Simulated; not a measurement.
# BH2 (quartet): the correlation ladder, cc-pVTZ, part 2 of 2

Gaussian basis; cc-pVTZ, core rule «outside noble gas», up to 1 orbitals frozen.

## 9. CASSCF and MRCISD+Q, 5 electrons in 6 orbitals

Input file in.yaml:

```yaml
crystal:
  periodic: [false, false, false]
  atoms:
    - {symbol: B, position_ang: [0.000000, -0.080006, 0.000000]}
    - {symbol: H, position_ang: [0.000000, 0.429067, -1.077008]}
    - {symbol: H, position_ang: [0.000000, 0.429067, 1.077008]}
basis:
  gaussian: {orbitals: cc-pVTZ}
magnetization: {spin_polarized: false, initial_magnetization: 3}
correlation: {method: fic_mrcisd_q, electrons: outside_noble_gas, active_space: {window: {electrons: 5, orbitals: 6}, shells: [{species: B, l: s, shell: 2}, {species: B, l: p, shell: 2}, {species: H, l: s, shell: 1}]}}
```

Command:

```console
> dft run in.yaml --threads 1 --pin off --events-out ev --progress --plain --max-ram 2393MiB
```

Output:

```text
Functional definition: HF
  name "HF"
  cite "Fock, Z. Phys. 61, 126 (1930) doi:10.1007/BF01340294"
  parent pbe
  exchange = exact_x
  correlation = 0
684 factors; integrals over basis functions are off by at most 1.6e-7 eV
mean field evaluation 1: about -694.6633 eV, gradient 9.5e0 eV
mean field evaluation 2: about -694.6662 eV, gradient 9.5e0 eV
mean field evaluation 4: about -695.5912 eV, gradient 7.4e-1 eV
mean field evaluation 8: about -695.6030 eV, gradient 2.4e-3 eV
mean field evaluation 16: about -695.6365 eV, gradient 3.6e-3 eV
mean field evaluation 32: about -695.5905 eV, gradient 8.4e-1 eV
mean field -695.63649799 eV, -25.5641697817 hartree, gradient 2.5e-6 eV, S^2 3.750000; 4 other end points of the search recorded, 0 dependent functions left out
reference -695.63649799 eV, -25.5641697817 hartree; 5, 2 occupied and 53, 56 virtual orbitals, 684 factors
state -696.61449438 eV, -25.6001104861 hartree
contracted CI cycle   1: correlation 0.00000000 eV, 0.0000000000 hartree, residual 1.11e1 eV
contracted CI cycle   2: correlation -1.66520228 eV, -0.0611950550 hartree, residual 2.40e0 eV
contracted CI cycle   3: correlation -1.74078573 eV, -0.0639726955 hartree, residual 5.33e-1 eV
contracted CI cycle   4: correlation -1.74491218 eV, -0.0641243399 hartree, residual 1.39e-1 eV
contracted CI cycle   5: correlation -1.74516482 eV, -0.0641336244 hartree, residual 3.44e-2 eV
contracted CI cycle   6: correlation -1.74517960 eV, -0.0641341674 hartree, residual 8.66e-3 eV
contracted CI cycle   7: correlation -1.74518054 eV, -0.0641342017 hartree, residual 2.23e-3 eV
contracted CI cycle   8: correlation -1.74518060 eV, -0.0641342042 hartree, residual 6.12e-4 eV
state -696.61449438 eV, -25.6001104861 hartree; corrected -698.42411402 eV, -25.6666127814 hartree
Total energy: -698.42411402 eV, -25.6666127814 hartree
Checks for a lower state left out: starts, orbital_swaps
```

It took 1.1 s on 1 thread of Arm Neoverse V2, shared host.

From the report: 28 determinants; active occupations 1.95, 1.01, 1.00, 0.99, 0.03, 0.02.

## 10. CASSCF and NEVPT2, 5 electrons in 6 orbitals

Input file in.yaml:

```yaml
crystal:
  periodic: [false, false, false]
  atoms:
    - {symbol: B, position_ang: [0.000000, -0.080006, 0.000000]}
    - {symbol: H, position_ang: [0.000000, 0.429067, -1.077008]}
    - {symbol: H, position_ang: [0.000000, 0.429067, 1.077008]}
basis:
  gaussian: {orbitals: cc-pVTZ}
magnetization: {spin_polarized: false, initial_magnetization: 3}
correlation: {method: sc_nevpt2, electrons: outside_noble_gas, active_space: {window: {electrons: 5, orbitals: 6}, shells: [{species: B, l: s, shell: 2}, {species: B, l: p, shell: 2}, {species: H, l: s, shell: 1}]}}
```

Same command.

Output:

```text
Functional definition: HF
  name "HF"
  cite "Fock, Z. Phys. 61, 126 (1930) doi:10.1007/BF01340294"
  parent pbe
  exchange = exact_x
  correlation = 0
684 factors; integrals over basis functions are off by at most 1.6e-7 eV
mean field evaluation 1: about -694.6633 eV, gradient 9.5e0 eV
mean field evaluation 2: about -694.6662 eV, gradient 9.5e0 eV
mean field evaluation 4: about -695.5912 eV, gradient 7.4e-1 eV
mean field evaluation 8: about -695.6030 eV, gradient 2.4e-3 eV
mean field evaluation 16: about -695.6365 eV, gradient 3.6e-3 eV
mean field evaluation 32: about -695.5905 eV, gradient 8.4e-1 eV
mean field -695.63649799 eV, -25.5641697817 hartree, gradient 2.5e-6 eV, S^2 3.750000; 4 other end points of the search recorded, 0 dependent functions left out
reference -695.63649799 eV, -25.5641697817 hartree; 5, 2 occupied and 53, 56 virtual orbitals, 684 factors
state -696.61449438 eV, -25.6001104861 hartree
state -696.61449438 eV, -25.6001104861 hartree; corrected -697.98506633 eV, -25.6504780765 hartree
Total energy: -697.98506633 eV, -25.6504780765 hartree
Checks for a lower state left out: starts, orbital_swaps
```

It took 0.57 s on 1 thread of Arm Neoverse V2, shared host.

From the report: 28 determinants; active occupations 1.95, 1.01, 1.00, 0.99, 0.03, 0.02.

## 11. Full CI

Input file in.yaml:

```yaml
crystal:
  periodic: [false, false, false]
  atoms:
    - {symbol: B, position_ang: [0.000000, -0.080006, 0.000000]}
    - {symbol: H, position_ang: [0.000000, 0.429067, -1.077008]}
    - {symbol: H, position_ang: [0.000000, 0.429067, 1.077008]}
basis:
  gaussian: {orbitals: cc-pVTZ}
magnetization: {spin_polarized: false, initial_magnetization: 3}
correlation: {method: fci, electrons: outside_noble_gas}
```

Same command.

Output:

```text
Functional definition: HF
  name "HF"
  cite "Fock, Z. Phys. 61, 126 (1930) doi:10.1007/BF01340294"
  parent pbe
  exchange = exact_x
  correlation = 0
684 factors; integrals over basis functions are off by at most 1.6e-7 eV
mean field evaluation 1: about -694.6633 eV, gradient 9.5e0 eV
mean field evaluation 2: about -694.6662 eV, gradient 9.5e0 eV
mean field evaluation 4: about -695.5912 eV, gradient 7.4e-1 eV
mean field evaluation 8: about -695.6030 eV, gradient 2.4e-3 eV
mean field evaluation 16: about -695.6365 eV, gradient 3.6e-3 eV
mean field evaluation 32: about -695.5905 eV, gradient 8.4e-1 eV
mean field -695.63649799 eV, -25.5641697817 hartree, gradient 2.5e-6 eV, S^2 3.750000; 4 other end points of the search recorded, 0 dependent functions left out
mean field evaluation 64: about -695.7070 eV, gradient 7.9e-2 eV
1 core orbitals not correlated: weight in the atoms' cores, before any rotation towards them, 1.000 or more for the frozen orbitals, at most 0.000 for the correlated occupied ones
reference -695.60296208 eV, -25.5629373598 hartree; 4, 1 occupied and 53, 56 virtual orbitals, 684 factors
state -698.43223206 eV, -25.6669111138 hartree
Total energy: -698.43223206 eV, -25.6669111138 hartree
```

It took 6 min on 1 thread of Arm Neoverse V2, shared host; peak memory 0.98 GiB.

From the report: 5,617,647 determinants, symmetry A2.

## 12. How many determinants matter

Natural occupations of the FCI state about the gap (report; correlated orbitals 1 to 10): 1.929, 1.008, 0.982, 0.980, 0.025, 0.019, 0.012, 0.008, 0.007, 0.005. The count of effectively unpaired electrons, Σ n²(2 − n)², is 3.02; a single determinant of this spin has 3.

## 13. Misses and costs

The yardstick is full CI for this spin, exact in this basis with these frozen cores. Rows without a time come out of other runs: HF, MP2 and CCSD of CCSD(T), CCSDT of CCSDT(Q), CASSCF and MRCISD of the multireference runs. The times of RCCSD(T), UCCSD(T) include forces.

Differences are taken before rounding.

```csv
method,energy from the lowest RHF (meV),from FCI (meV),time
RHF,0.0,+2795.7,
UHF,-72.7,+2723.1,
RMP2,-2215.3,+580.4,
UMP2,-2173.1,+622.6,
CISD,-2684.4,+111.3,1.7 s
RCCSD,-2682.9,+112.9,
UCCSD,-2687.3,+108.5,
RCCSD(T),-2774.2,+21.5,4.2 s
UCCSD(T),-2775.6,+20.1,2.9 s
BCCD(T),-2774.4,+21.3,2.6 s
RCCSDT,-2792.9,+2.8,
UCCSDT,-2794.1,+1.7,
RCCSDT(Q),-2795.8,0.0,17 s
UCCSDT(Q),-2796.8,-1.1,14 s
CASSCF valence,-978.0,+1817.7,
NEVPT2 valence,-2348.6,+447.2,0.57 s
MRCISD valence,-2723.2,+72.6,
MRCISD+Q valence,-2787.6,+8.1,1.1 s
FCI,-2795.7,0,6 min
```

Among the levels timed on like hardware and quicker than the yardstick, those that no quicker one beats, quickest first: NEVPT2 valence (0.57 s, +447.2 meV); MRCISD+Q valence (1.1 s, +8.1 meV); UCCSDT(Q) (14 s, -1.1 meV); RCCSDT(Q) (17 s, 0.0 meV).

The program flags RCCSD(T), BCCD(T), RCCSDT(Q) as in doubt (see the logs), so those rows may rest on another solution; read them beside their warnings.

## 14. Results

What follows sums up all 2 parts.

| quantity | value |
| --- | --- |
| FCI below the RHF energy | -2.7957 eV |
| RMP2 from FCI | +580.4 meV |
| UMP2 from FCI | +622.6 meV |
| RCCSD from FCI | +112.9 meV |
| RCCSD(T) from FCI | +21.5 meV |
| UCCSD(T) from FCI | +20.1 meV |
| RCCSDT(Q) from FCI | 0.0 meV |
| UCCSDT(Q) from FCI | -1.1 meV |
| NEVPT2 valence from FCI | +447.2 meV |
| MRCISD+Q valence from FCI | +8.1 meV |
| levels within 1 kcal/mol (43 meV) | RCCSD(T), UCCSD(T), BCCD(T), RCCSDT, UCCSDT, RCCSDT(Q), UCCSDT(Q), MRCISD+Q valence |
| T1 diagnostic | 0.016 |
| effectively unpaired electrons | 3.02 |

**Reading.** RCCSD(T) misses by +21.5 meV, 0.8 % of the correlation energy. One determinant dominates. Of the multireference levels listed MRCISD+Q valence comes nearest in total energy (+8.1 meV), which doesn't show that its space is the better one. Coupled cluster took another determinant than the lowest Hartree-Fock one. These misses are within one basis, not against nature; the frozen cores of restricted and unrestricted runs differ, which can shift their rows.

RCCSDT(Q) reaches 0.0 meV from the reference in 17 s, where FCI took 6 min; the quickest level in the cost chart, NEVPT2 valence, takes 0.57 s and misses by 447.2 meV.
